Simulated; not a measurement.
We consider fcc Pt, described by BLYP (plane waves, PAW).

Numerical settings: plane-wave cutoff 520 eV, 24×24×24 k mesh, Fermi–Dirac smearing 0.05 eV, scalar-relativistic PAW data made under PBE.

Pressure at four volumes; x = ln(V/16.592 Å³). One pressure is withheld.

| V (Å³/atom) | x | P (GPa) |
|---|---|---|
| 15.596 | -0.0619 | ? |
| 15.928 | -0.0408 | 9.64 |
| 16.592 | 0.0000 | 0.43 |
| 17.588 | 0.0583 | -9.52 |

### Question
Pass a parabola P(x) through the three rows shown, estimate the bulk modulus and its pressure derivative near zero pressure, and predict the withheld pressure.

### Answer
Slopes between the rows: (0.43 − (9.64))/(0.0000 − (-0.0408)) = -225.74 and (-9.52 − (0.43))/(0.0583 − (0.0000)) = -170.67 GPa. Their difference over the span 0.0991 is c = 55.07/0.0991 = 555.7 GPa, so P(x) = 9.64 + (-225.74)(x − (-0.0408)) + 555.7 (x − (-0.0408))(x − (0.0000)). At the middle row B = −dP/dx = −[-225.74 + 555.7 × 0.0408] = 203.1 GPa, and B′ = dB/dP = 2c/B = 5.5. At x = -0.0619 the parabola gives 15.13 GPa; the run gives 15.22 GPa. The Birch–Murnaghan fit to the energies at all volumes has B0 = 199 GPa and B′ = 5.6.

Measured, for comparison: bulk modulus 289 GPa (corrected for temperature and zero-point phonon effects; as tabulated in Levämäki et al. (2014), arXiv:1402.3671). Computed (rounded) less measured: bulk modulus -31 %.

Note: the cell's equilibrium volume is over a tenth larger than the published one: BLYP overestimates the volume of fcc Pt.

Spin–orbit coupling is not included.
